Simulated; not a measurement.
In DFT-HSE06 with PAW potentials, RbBr in the rock salt structure (Fm-3m) relaxes to a = 6.975 Å. Rb has 6 nearest neighbours from 3.49 Å (octahedral); Br has 6 nearest neighbours from 3.49 Å (octahedral).

It is gapped at this level: 5.38 eV (direct). The valence maximum lies at Γ and the conduction minimum at Γ.

An equation-of-state fit gives a bulk modulus of 12.6 GPa. Bader charges are Rb +0.85, Br -0.85 e.

Measured, for comparison: gap (eV) 7.20 [temperature not stated; as given in arXiv:cond-mat/9809176] against 5.38 (no spin–orbit coupling); a (Å) 6.822 [0 K or low temperature; as given in Klaus Doll, Hermann Stoll, Physical review. B, Condensed matter (1998), arXiv:cond-mat/9801031] against 6.975; B₀ (GPa) 16.0 [0 K or low temperature; 4 K; as given in Klaus Doll, Hermann Stoll, Physical review. B, Condensed matter (1998), arXiv:cond-mat/9801031] against 12.6. The calculation is for a static lattice.

Symmetry was held in the HSE06 relaxation. The hybrid was solved on a coarse mesh, the path and, where they were found, the r²SCAN edge points; its band edges are the extreme levels among these. Spin–orbit coupling is left out wherever it is not named.

Potentials: the later of the program's two PAW sets.
